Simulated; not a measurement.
# NS (doublet): PBE0, B3LYP, BHLYP over a scan of the distance N1–S2, 6-31G, part 2 of 3

Gaussian basis; 6-31G, all electrons in the functionals. Earlier steps stand in the parts before.

## 13. B3LYP, 1.173 Å

The input, in.yaml:

```yaml
crystal:
  periodic: [false, false, false]
  atoms:
    - {symbol: N, position_ang: [0.000000, 0.000000, 0.000000]}
    - {symbol: S, position_ang: [0.000000, 0.000000, 1.173000]}
basis:
  gaussian: {orbitals: 6-31G}
magnetization: {spin_polarized: true, initial_magnetization: 1}
hamiltonian: {xc: {name: B3LYP}}
```

Started as:

```sh
dft run in.yaml --threads 1 --pin off --events-out ev --progress --plain --max-ram 2393MiB
```

The program printed, cut to the lines that bear on the results:

```text
Functional definition: B3LYP
  name "B3LYP"
  cite "Stephens, Devlin, Chabalowski & Frisch, J. Phys. Chem. 98, 11623 (1994) doi:10.1021/j100096a001"
  cite "Becke, Phys. Rev. A 38, 3098 (1988) doi:10.1103/PhysRevA.38.3098"
  cite "Lee, Yang & Parr, Phys. Rev. B 37, 785 (1988) doi:10.1103/PhysRevB.37.785"
  cite "Vosko, Wilk & Nusair, Can. J. Phys. 58, 1200 (1980) doi:10.1139/p80-159"
[...]
274 factors; integrals over basis functions are off by at most 8.2e-5 eV
[...]
mean field -12312.29819088 eV, -452.4686129393 hartree, gradient 7.5e-5 eV, S^2 0.751360; 0 other end points of the search recorded, 0 dependent functions left out
reference -12312.29833703 eV, -452.4686183103 hartree; 12, 11 occupied and 10, 11 virtual orbitals, 274 factors
Total energy: -12312.29833703 eV, -452.4686183103 hartree
```

It took 0.24 s on 1 thread of AMD EPYC 9R45, shared host.

From the report: ⟨S²⟩ of the determinant 0.751 (pure doublet: 0.75).

## 14. B3LYP, 1.321 Å

Changes to in.yaml since step 13:

```diff
@@ -4,3 +4,3 @@
     - {symbol: N, position_ang: [0.000000, 0.000000, 0.000000]}
-    - {symbol: S, position_ang: [0.000000, 0.000000, 1.173000]}
+    - {symbol: S, position_ang: [0.000000, 0.000000, 1.321000]}
 basis:
```

The command is unchanged.

The program printed, cut to the lines that bear on the results:

```text
Functional definition: B3LYP
  name "B3LYP"
  cite "Stephens, Devlin, Chabalowski & Frisch, J. Phys. Chem. 98, 11623 (1994) doi:10.1021/j100096a001"
  cite "Becke, Phys. Rev. A 38, 3098 (1988) doi:10.1103/PhysRevA.38.3098"
  cite "Lee, Yang & Parr, Phys. Rev. B 37, 785 (1988) doi:10.1103/PhysRevB.37.785"
  cite "Vosko, Wilk & Nusair, Can. J. Phys. 58, 1200 (1980) doi:10.1139/p80-159"
[...]
274 factors; integrals over basis functions are off by at most 1.1e-4 eV
[...]
mean field -12318.48551017 eV, -452.6959927295 hartree, gradient 3.0e-5 eV, S^2 0.752024; 0 other end points of the search recorded, 0 dependent functions left out
reference -12318.48565976 eV, -452.6959982267 hartree; 12, 11 occupied and 10, 11 virtual orbitals, 274 factors
Total energy: -12318.48565976 eV, -452.6959982267 hartree
```

Wall time 0.24 s (1 thread of AMD EPYC 9R45, shared host).

From the report: ⟨S²⟩ of the determinant 0.752 (pure doublet: 0.75).

## 15. B3LYP, 1.486 Å

Changes to in.yaml since step 14:

```diff
@@ -4,3 +4,3 @@
     - {symbol: N, position_ang: [0.000000, 0.000000, 0.000000]}
-    - {symbol: S, position_ang: [0.000000, 0.000000, 1.321000]}
+    - {symbol: S, position_ang: [0.000000, 0.000000, 1.485600]}
 basis:
```

Launched as before.

The program printed, cut to the lines that bear on the results:

```text
Functional definition: B3LYP
  name "B3LYP"
  cite "Stephens, Devlin, Chabalowski & Frisch, J. Phys. Chem. 98, 11623 (1994) doi:10.1021/j100096a001"
  cite "Becke, Phys. Rev. A 38, 3098 (1988) doi:10.1103/PhysRevA.38.3098"
  cite "Lee, Yang & Parr, Phys. Rev. B 37, 785 (1988) doi:10.1103/PhysRevB.37.785"
  cite "Vosko, Wilk & Nusair, Can. J. Phys. 58, 1200 (1980) doi:10.1139/p80-159"
[...]
272 factors; integrals over basis functions are off by at most 1.4e-4 eV
[...]
mean field -12320.92905448 eV, -452.7857913265 hartree, gradient 4.5e-5 eV, S^2 0.754502; 0 other end points of the search recorded, 0 dependent functions left out
reference -12320.92920412 eV, -452.7857968257 hartree; 12, 11 occupied and 10, 11 virtual orbitals, 272 factors
Total energy: -12320.92920412 eV, -452.7857968257 hartree
```

Run time: 0.24 s. Hardware: 1 thread of AMD EPYC 9R45, shared host.

From the report: ⟨S²⟩ of the determinant 0.755 (pure doublet: 0.75).

## 16. B3LYP, 1.649 Å

Changes to in.yaml since step 15:

```diff
@@ -4,3 +4,3 @@
     - {symbol: N, position_ang: [0.000000, 0.000000, 0.000000]}
-    - {symbol: S, position_ang: [0.000000, 0.000000, 1.485600]}
+    - {symbol: S, position_ang: [0.000000, 0.000000, 1.649000]}
 basis:
```

The command is unchanged.

The program printed, cut to the lines that bear on the results:

```text
Functional definition: B3LYP
  name "B3LYP"
  cite "Stephens, Devlin, Chabalowski & Frisch, J. Phys. Chem. 98, 11623 (1994) doi:10.1021/j100096a001"
  cite "Becke, Phys. Rev. A 38, 3098 (1988) doi:10.1103/PhysRevA.38.3098"
  cite "Lee, Yang & Parr, Phys. Rev. B 37, 785 (1988) doi:10.1103/PhysRevB.37.785"
  cite "Vosko, Wilk & Nusair, Can. J. Phys. 58, 1200 (1980) doi:10.1139/p80-159"
[...]
274 factors; integrals over basis functions are off by at most 1.7e-4 eV
[...]
mean field -12321.25727360 eV, -452.7978531567 hartree, gradient 6.3e-5 eV, S^2 0.775403; 3 other end points of the search recorded, 0 dependent functions left out
reference -12321.25742582 eV, -452.7978587505 hartree; 12, 11 occupied and 10, 11 virtual orbitals, 274 factors
Total energy: -12321.25742582 eV, -452.7978587505 hartree
```

Run time: 0.33 s. Hardware: 1 thread of AMD EPYC 9R45, shared host.

From the report: ⟨S²⟩ of the determinant 0.775 (pure doublet: 0.75).

From 1.486 Å: -7.6 kcal/mol.

## 17. B3LYP, 1.831 Å

Changes to in.yaml since step 16:

```diff
@@ -4,3 +4,3 @@
     - {symbol: N, position_ang: [0.000000, 0.000000, 0.000000]}
-    - {symbol: S, position_ang: [0.000000, 0.000000, 1.649000]}
+    - {symbol: S, position_ang: [0.000000, 0.000000, 1.831000]}
 basis:
```

The command is unchanged.

The program printed, cut to the lines that bear on the results:

```text
Functional definition: B3LYP
  name "B3LYP"
  cite "Stephens, Devlin, Chabalowski & Frisch, J. Phys. Chem. 98, 11623 (1994) doi:10.1021/j100096a001"
  cite "Becke, Phys. Rev. A 38, 3098 (1988) doi:10.1103/PhysRevA.38.3098"
  cite "Lee, Yang & Parr, Phys. Rev. B 37, 785 (1988) doi:10.1103/PhysRevB.37.785"
  cite "Vosko, Wilk & Nusair, Can. J. Phys. 58, 1200 (1980) doi:10.1139/p80-159"
[...]
272 factors; integrals over basis functions are off by at most 1.8e-4 eV
[...]
mean field -12320.69137454 eV, -452.7770567498 hartree, gradient 2.3e-5 eV, S^2 1.089484; 3 other end points of the search recorded, 0 dependent functions left out
reference -12320.69153141 eV, -452.7770625146 hartree; 12, 11 occupied and 10, 11 virtual orbitals, 272 factors
Total energy: -12320.69153141 eV, -452.7770625146 hartree
```

Wall time 0.42 s (1 thread of AMD EPYC 9R45, shared host).

From the report: ⟨S²⟩ of the determinant 1.089 (pure doublet: 0.75).

From 1.486 Å: +5.5 kcal/mol.

## 18. B3LYP, 2.003 Å

Changes to in.yaml since step 17:

```diff
@@ -4,3 +4,3 @@
     - {symbol: N, position_ang: [0.000000, 0.000000, 0.000000]}
-    - {symbol: S, position_ang: [0.000000, 0.000000, 1.831000]}
+    - {symbol: S, position_ang: [0.000000, 0.000000, 2.003000]}
 basis:
```

Launched as before.

The program printed, cut to the lines that bear on the results:

```text
Functional definition: B3LYP
  name "B3LYP"
  cite "Stephens, Devlin, Chabalowski & Frisch, J. Phys. Chem. 98, 11623 (1994) doi:10.1021/j100096a001"
  cite "Becke, Phys. Rev. A 38, 3098 (1988) doi:10.1103/PhysRevA.38.3098"
  cite "Lee, Yang & Parr, Phys. Rev. B 37, 785 (1988) doi:10.1103/PhysRevB.37.785"
  cite "Vosko, Wilk & Nusair, Can. J. Phys. 58, 1200 (1980) doi:10.1139/p80-159"
[...]
272 factors; integrals over basis functions are off by at most 1.8e-4 eV
[...]
mean field -12320.03724267 eV, -452.7530178469 hartree, gradient 2.9e-5 eV, S^2 1.448233; 3 other end points of the search recorded, 0 dependent functions left out
reference -12320.03740366 eV, -452.7530237633 hartree; 12, 11 occupied and 10, 11 virtual orbitals, 272 factors
Total energy: -12320.03740366 eV, -452.7530237633 hartree
```

Wall time 0.51 s (1 thread of AMD EPYC 9R45, shared host).

From the report: ⟨S²⟩ of the determinant 1.448 (pure doublet: 0.75). The determinant is far from a pure spin state, so its energy mixes those of several spin states (harmless only where they are near-degenerate, as at dissociation).

From 1.486 Å: +20.6 kcal/mol.

## 19. B3LYP, 2.400 Å

Changes to in.yaml since step 18:

```diff
@@ -4,3 +4,3 @@
     - {symbol: N, position_ang: [0.000000, 0.000000, 0.000000]}
-    - {symbol: S, position_ang: [0.000000, 0.000000, 2.003000]}
+    - {symbol: S, position_ang: [0.000000, 0.000000, 2.400000]}
 basis:
```

Launched as before.

The program printed, cut to the lines that bear on the results:

```text
Functional definition: B3LYP
  name "B3LYP"
  cite "Stephens, Devlin, Chabalowski & Frisch, J. Phys. Chem. 98, 11623 (1994) doi:10.1021/j100096a001"
  cite "Becke, Phys. Rev. A 38, 3098 (1988) doi:10.1103/PhysRevA.38.3098"
  cite "Lee, Yang & Parr, Phys. Rev. B 37, 785 (1988) doi:10.1103/PhysRevB.37.785"
  cite "Vosko, Wilk & Nusair, Can. J. Phys. 58, 1200 (1980) doi:10.1139/p80-159"
[...]
272 factors; integrals over basis functions are off by at most 1.9e-4 eV
[...]
mean field -12318.90469391 eV, -452.7113974478 hartree, gradient 1.8e-5 eV, S^2 2.082068; 2 other end points of the search recorded, 0 dependent functions left out
reference -12318.90485612 eV, -452.7114034086 hartree; 12, 11 occupied and 10, 11 virtual orbitals, 272 factors
Total energy: -12318.90485612 eV, -452.7114034086 hartree
```

Run time: 0.36 s. Hardware: 1 thread of AMD EPYC 9R45, shared host.

From the report: ⟨S²⟩ of the determinant 2.082 (pure doublet: 0.75). The determinant is far from a pure spin state, so its energy mixes those of several spin states (harmless only where they are near-degenerate, as at dissociation).

From 1.486 Å: +46.7 kcal/mol.

## 20. B3LYP, 2.698 Å

Changes to in.yaml since step 19:

```diff
@@ -4,3 +4,3 @@
     - {symbol: N, position_ang: [0.000000, 0.000000, 0.000000]}
-    - {symbol: S, position_ang: [0.000000, 0.000000, 2.400000]}
+    - {symbol: S, position_ang: [0.000000, 0.000000, 2.698000]}
 basis:
```

The command is unchanged.

The program printed, cut to the lines that bear on the results:

```text
Functional definition: B3LYP
  name "B3LYP"
  cite "Stephens, Devlin, Chabalowski & Frisch, J. Phys. Chem. 98, 11623 (1994) doi:10.1021/j100096a001"
  cite "Becke, Phys. Rev. A 38, 3098 (1988) doi:10.1103/PhysRevA.38.3098"
  cite "Lee, Yang & Parr, Phys. Rev. B 37, 785 (1988) doi:10.1103/PhysRevB.37.785"
  cite "Vosko, Wilk & Nusair, Can. J. Phys. 58, 1200 (1980) doi:10.1139/p80-159"
[...]
272 factors; integrals over basis functions are off by at most 1.9e-4 eV
[...]
mean field -12318.50441881 eV, -452.6966876092 hartree, gradient 1.8e-5 eV, S^2 2.439903; 2 other end points of the search recorded, 0 dependent functions left out
reference -12318.50458865 eV, -452.6966938506 hartree; 12, 11 occupied and 10, 11 virtual orbitals, 272 factors
Total energy: -12318.50458865 eV, -452.6966938506 hartree
```

It took 0.33 s on 1 thread of AMD EPYC 9R45, shared host.

From the report: ⟨S²⟩ of the determinant 2.440 (pure doublet: 0.75). The determinant is far from a pure spin state, so its energy mixes those of several spin states (harmless only where they are near-degenerate, as at dissociation).

From 1.486 Å: +55.9 kcal/mol.

## 21. B3LYP, 3.312 Å

Changes to in.yaml since step 20:

```diff
@@ -4,3 +4,3 @@
     - {symbol: N, position_ang: [0.000000, 0.000000, 0.000000]}
-    - {symbol: S, position_ang: [0.000000, 0.000000, 2.698000]}
+    - {symbol: S, position_ang: [0.000000, 0.000000, 3.312000]}
 basis:
```

Launched as before.

The program printed, cut to the lines that bear on the results:

```text
Functional definition: B3LYP
  name "B3LYP"
  cite "Stephens, Devlin, Chabalowski & Frisch, J. Phys. Chem. 98, 11623 (1994) doi:10.1021/j100096a001"
  cite "Becke, Phys. Rev. A 38, 3098 (1988) doi:10.1103/PhysRevA.38.3098"
  cite "Lee, Yang & Parr, Phys. Rev. B 37, 785 (1988) doi:10.1103/PhysRevB.37.785"
  cite "Vosko, Wilk & Nusair, Can. J. Phys. 58, 1200 (1980) doi:10.1139/p80-159"
[...]
272 factors; integrals over basis functions are off by at most 2.0e-4 eV
[...]
mean field -12318.22732641 eV, -452.6865046512 hartree, gradient 7.1e-6 eV, S^2 2.697717; 2 other end points of the search recorded, 0 dependent functions left out
reference -12318.22750808 eV, -452.6865113273 hartree; 12, 11 occupied and 10, 11 virtual orbitals, 272 factors
Total energy: -12318.22750808 eV, -452.6865113273 hartree
```

Run time: 0.45 s. Hardware: 1 thread of AMD EPYC 9R45, shared host.

From the report: ⟨S²⟩ of the determinant 2.698 (pure doublet: 0.75). The determinant is far from a pure spin state, so its energy mixes those of several spin states (harmless only where they are near-degenerate, as at dissociation).

From 1.486 Å: +62.3 kcal/mol.

## 22. B3LYP, 4.027 Å

Changes to in.yaml since step 21:

```diff
@@ -4,3 +4,3 @@
     - {symbol: N, position_ang: [0.000000, 0.000000, 0.000000]}
-    - {symbol: S, position_ang: [0.000000, 0.000000, 3.312000]}
+    - {symbol: S, position_ang: [0.000000, 0.000000, 4.027000]}
 basis:
```

The command is unchanged.

The program printed, cut to the lines that bear on the results:

```text
Functional definition: B3LYP
  name "B3LYP"
  cite "Stephens, Devlin, Chabalowski & Frisch, J. Phys. Chem. 98, 11623 (1994) doi:10.1021/j100096a001"
  cite "Becke, Phys. Rev. A 38, 3098 (1988) doi:10.1103/PhysRevA.38.3098"
  cite "Lee, Yang & Parr, Phys. Rev. B 37, 785 (1988) doi:10.1103/PhysRevB.37.785"
  cite "Vosko, Wilk & Nusair, Can. J. Phys. 58, 1200 (1980) doi:10.1139/p80-159"
[...]
272 factors; integrals over basis functions are off by at most 3.5e-4 eV
[...]
mean field -12318.16131674 eV, -452.6840788405 hartree, gradient 5.3e-6 eV, S^2 2.746479; 1 other end points of the search recorded, 0 dependent functions left out
reference -12318.16150404 eV, -452.6840857236 hartree; 12, 11 occupied and 10, 11 virtual orbitals, 272 factors
Total energy: -12318.16150404 eV, -452.6840857236 hartree
```

It took 0.42 s on 1 thread of AMD EPYC 9R45, shared host.

From the report: ⟨S²⟩ of the determinant 2.746 (pure doublet: 0.75). The determinant is far from a pure spin state, so its energy mixes those of several spin states (harmless only where they are near-degenerate, as at dissociation).

From 1.486 Å: +63.8 kcal/mol.

## 23. B3LYP, 5.166 Å

Changes to in.yaml since step 22:

```diff
@@ -4,3 +4,3 @@
     - {symbol: N, position_ang: [0.000000, 0.000000, 0.000000]}
-    - {symbol: S, position_ang: [0.000000, 0.000000, 4.027000]}
+    - {symbol: S, position_ang: [0.000000, 0.000000, 5.166000]}
 basis:
```

The command is unchanged.

The program printed, cut to the lines that bear on the results:

```text
Functional definition: B3LYP
  name "B3LYP"
  cite "Stephens, Devlin, Chabalowski & Frisch, J. Phys. Chem. 98, 11623 (1994) doi:10.1021/j100096a001"
  cite "Becke, Phys. Rev. A 38, 3098 (1988) doi:10.1103/PhysRevA.38.3098"
  cite "Lee, Yang & Parr, Phys. Rev. B 37, 785 (1988) doi:10.1103/PhysRevB.37.785"
  cite "Vosko, Wilk & Nusair, Can. J. Phys. 58, 1200 (1980) doi:10.1139/p80-159"
[...]
272 factors; integrals over basis functions are off by at most 2.1e-4 eV
[...]
mean field -12318.14716320 eV, -452.6835587077 hartree, gradient 5.4e-6 eV, S^2 2.752717; 1 other end points of the search recorded, 0 dependent functions left out
reference -12318.14736517 eV, -452.6835661300 hartree; 12, 11 occupied and 10, 11 virtual orbitals, 272 factors
Total energy: -12318.14736517 eV, -452.6835661300 hartree
```

It took 0.48 s on 1 thread of AMD EPYC 9R45, shared host.

From the report: ⟨S²⟩ of the determinant 2.753 (pure doublet: 0.75). The determinant is far from a pure spin state, so its energy mixes those of several spin states (harmless only where they are near-degenerate, as at dissociation).

From 1.486 Å: +64.2 kcal/mol.

## 24. BHLYP, 1.173 Å

The input, in.yaml:

```yaml
crystal:
  periodic: [false, false, false]
  atoms:
    - {symbol: N, position_ang: [0.000000, 0.000000, 0.000000]}
    - {symbol: S, position_ang: [0.000000, 0.000000, 1.173000]}
basis:
  gaussian: {orbitals: 6-31G}
magnetization: {spin_polarized: true, initial_magnetization: 1}
hamiltonian: {xc: {name: BHLYP}}
```

The command is unchanged.

The program printed, cut to the lines that bear on the results:

```text
Functional definition: BHLYP
  name "BHLYP"
  cite "Becke, J. Chem. Phys. 98, 1372 (1993) doi:10.1063/1.464304"
  cite "Becke, Phys. Rev. A 38, 3098 (1988) doi:10.1103/PhysRevA.38.3098"
  cite "Lee, Yang & Parr, Phys. Rev. B 37, 785 (1988) doi:10.1103/PhysRevB.37.785"
[...]
274 factors; integrals over basis functions are off by at most 8.2e-5 eV
[...]
mean field -12311.00016913 eV, -452.4209115201 hartree, gradient 5.8e-5 eV, S^2 0.752758; 0 other end points of the search recorded, 0 dependent functions left out
reference -12311.00026870 eV, -452.4209151790 hartree; 12, 11 occupied and 10, 11 virtual orbitals, 274 factors
Total energy: -12311.00026870 eV, -452.4209151790 hartree
```

Run time: 0.24 s. Hardware: 1 thread of AMD EPYC 9R45, shared host.

From the report: ⟨S²⟩ of the determinant 0.753 (pure doublet: 0.75).

## 25. BHLYP, 1.321 Å

Changes to in.yaml since step 24:

```diff
@@ -4,3 +4,3 @@
     - {symbol: N, position_ang: [0.000000, 0.000000, 0.000000]}
-    - {symbol: S, position_ang: [0.000000, 0.000000, 1.173000]}
+    - {symbol: S, position_ang: [0.000000, 0.000000, 1.321000]}
 basis:
```

The command is unchanged.

The program printed, cut to the lines that bear on the results:

```text
Functional definition: BHLYP
  name "BHLYP"
  cite "Becke, J. Chem. Phys. 98, 1372 (1993) doi:10.1063/1.464304"
  cite "Becke, Phys. Rev. A 38, 3098 (1988) doi:10.1103/PhysRevA.38.3098"
  cite "Lee, Yang & Parr, Phys. Rev. B 37, 785 (1988) doi:10.1103/PhysRevB.37.785"
[...]
274 factors; integrals over basis functions are off by at most 1.1e-4 eV
[...]
mean field -12317.07294859 eV, -452.6440820487 hartree, gradient 3.1e-5 eV, S^2 0.754383; 0 other end points of the search recorded, 0 dependent functions left out
reference -12317.07305096 eV, -452.6440858108 hartree; 12, 11 occupied and 10, 11 virtual orbitals, 274 factors
Total energy: -12317.07305096 eV, -452.6440858108 hartree
```

It took 0.24 s on 1 thread of AMD EPYC 9R45, shared host.

From the report: ⟨S²⟩ of the determinant 0.754 (pure doublet: 0.75).

## 26. BHLYP, 1.486 Å

Changes to in.yaml since step 25:

```diff
@@ -4,3 +4,3 @@
     - {symbol: N, position_ang: [0.000000, 0.000000, 0.000000]}
-    - {symbol: S, position_ang: [0.000000, 0.000000, 1.321000]}
+    - {symbol: S, position_ang: [0.000000, 0.000000, 1.485600]}
 basis:
```

Same command.

The program printed, cut to the lines that bear on the results:

```text
Functional definition: BHLYP
  name "BHLYP"
  cite "Becke, J. Chem. Phys. 98, 1372 (1993) doi:10.1063/1.464304"
  cite "Becke, Phys. Rev. A 38, 3098 (1988) doi:10.1103/PhysRevA.38.3098"
  cite "Lee, Yang & Parr, Phys. Rev. B 37, 785 (1988) doi:10.1103/PhysRevB.37.785"
[...]
272 factors; integrals over basis functions are off by at most 1.4e-4 eV
[...]
mean field -12319.35481933 eV, -452.7279392517 hartree, gradient 3.4e-5 eV, S^2 0.767497; 2 other end points of the search recorded, 0 dependent functions left out
reference -12319.35492252 eV, -452.7279430440 hartree; 12, 11 occupied and 10, 11 virtual orbitals, 272 factors
Total energy: -12319.35492252 eV, -452.7279430440 hartree
```

It took 0.3 s on 1 thread of AMD EPYC 9R45, shared host.

From the report: ⟨S²⟩ of the determinant 0.767 (pure doublet: 0.75).

## 27. BHLYP, 1.649 Å

Changes to in.yaml since step 26:

```diff
@@ -4,3 +4,3 @@
     - {symbol: N, position_ang: [0.000000, 0.000000, 0.000000]}
-    - {symbol: S, position_ang: [0.000000, 0.000000, 1.485600]}
+    - {symbol: S, position_ang: [0.000000, 0.000000, 1.649000]}
 basis:
```

The command is unchanged.

The program printed, cut to the lines that bear on the results:

```text
Functional definition: BHLYP
  name "BHLYP"
  cite "Becke, J. Chem. Phys. 98, 1372 (1993) doi:10.1063/1.464304"
  cite "Becke, Phys. Rev. A 38, 3098 (1988) doi:10.1103/PhysRevA.38.3098"
  cite "Lee, Yang & Parr, Phys. Rev. B 37, 785 (1988) doi:10.1103/PhysRevB.37.785"
[...]
274 factors; integrals over basis functions are off by at most 1.7e-4 eV
[...]
mean field -12319.59558056 eV, -452.7367870639 hartree, gradient 2.0e-5 eV, S^2 1.033710; 3 other end points of the search recorded, 0 dependent functions left out
reference -12319.59568488 eV, -452.7367908976 hartree; 12, 11 occupied and 10, 11 virtual orbitals, 274 factors
Total energy: -12319.59568488 eV, -452.7367908976 hartree
```

Run time: 0.39 s. Hardware: 1 thread of AMD EPYC 9R45, shared host.

From the report: ⟨S²⟩ of the determinant 1.034 (pure doublet: 0.75).

From 1.486 Å: -5.6 kcal/mol.

## 28. BHLYP, 1.831 Å

Changes to in.yaml since step 27:

```diff
@@ -4,3 +4,3 @@
     - {symbol: N, position_ang: [0.000000, 0.000000, 0.000000]}
-    - {symbol: S, position_ang: [0.000000, 0.000000, 1.649000]}
+    - {symbol: S, position_ang: [0.000000, 0.000000, 1.831000]}
 basis:
```

Launched as before.

The program printed, cut to the lines that bear on the results:

```text
Functional definition: BHLYP
  name "BHLYP"
  cite "Becke, J. Chem. Phys. 98, 1372 (1993) doi:10.1063/1.464304"
  cite "Becke, Phys. Rev. A 38, 3098 (1988) doi:10.1103/PhysRevA.38.3098"
  cite "Lee, Yang & Parr, Phys. Rev. B 37, 785 (1988) doi:10.1103/PhysRevB.37.785"
[...]
272 factors; integrals over basis functions are off by at most 1.8e-4 eV
[...]
mean field -12319.20500469 eV, -452.7224336654 hartree, gradient 1.6e-5 eV, S^2 1.425992; 3 other end points of the search recorded, 0 dependent functions left out
reference -12319.20511151 eV, -452.7224375907 hartree; 12, 11 occupied and 10, 11 virtual orbitals, 272 factors
Total energy: -12319.20511151 eV, -452.7224375907 hartree
```

Run time: 0.48 s. Hardware: 1 thread of AMD EPYC 9R45, shared host.

From the report: ⟨S²⟩ of the determinant 1.426 (pure doublet: 0.75). The determinant is far from a pure spin state, so its energy mixes those of several spin states (harmless only where they are near-degenerate, as at dissociation).

From 1.486 Å: +3.5 kcal/mol.

(Continued in part 3 of 3.)
